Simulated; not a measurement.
InAs (zinc blende, F-43m), plane-wave PAW PBE, all energies at zero smearing, with the estimated change up to a 700 eV cutoff added, with one set of potentials and settings (totals compare only within such a set). Cell of 2 atoms (1 In, 1 As): -10454.546 eV.

```json
[
 {"element": "In", "reference phase": "I4/mmm, 1 atoms in the cell", "E (eV/atom)": "-5597.9156"},
 {"element": "As", "reference phase": "R-3m, 2 atoms in the cell", "E (eV/atom)": "-4856.1443"}
]
```

Formation energy per atom, worked out: (-10454.546 − 1×(-5597.9156) − 1×(-4856.1443))/2 = -0.243 eV/atom (-23 kJ per mol of atoms), at 0 K, without zero-point energy or fitted corrections.

Measured, for comparison: ΔH_f (eV/atom) -0.31 [room temperature; 298 K; as given in Yubo Zhang, Daniil A. Kitchaev, Julia Yang et al., npj Computational Materials (2018), doi:10.1038/s41524-018-0065-z] against -0.24. The calculation is for a static lattice.

Symmetry was held in the PBE relaxation. The references are the lowest solids computed at this level, not always the standard phases.

Potentials: the earlier of the program's two PAW sets.
